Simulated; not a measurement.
In DFT-r²SCAN with PAW potentials, AuI in the tetragonal phase (P4_2/ncm; Au on 4c, I on 4e) relaxes to a = 4.382 Å, c = 14.409 Å. Au has 2 nearest neighbours from 2.62 Å (linear); I has 2 nearest neighbours from 2.62 Å (bent). Against the elements it lies at -0.088 eV/atom, with no fitted shifts.

It is gapped at this level: 1.94 eV (indirect). The valence maximum lies at Γ and the conduction minimum on the Γ–X line, 92 % of the way from Γ (4 equivalent valleys).

Measured, for comparison: ΔH_f (eV/atom) 0.01 [room temperature; 298 K; as given in Amanda Wang, Ryan Kingsbury, Matthew McDermott et al., Scientific Reports (2021), doi:10.1038/s41598-021-94550-5] against -0.09. The calculation is for a static lattice.

The workflow started from a Materials Project entry (that database holds measured and hypothetical structures alike); the Crystallography Open Database files this formula in space group No. 138, but the cells were not matched. Its standing as an ambient phase is unchecked. The cell was relaxed with r²SCAN under the symmetry of its start; whether a distortion lowers the energy is not shown. A crystal of weakly bound layers computed without a dispersion correction: the cell and the soft elastic constants depend strongly on that. The references are the lowest solids computed at this level, not always the standard phases. Spin–orbit coupling is left out wherever it is not named.

Potentials: the later of the program's two PAW sets.
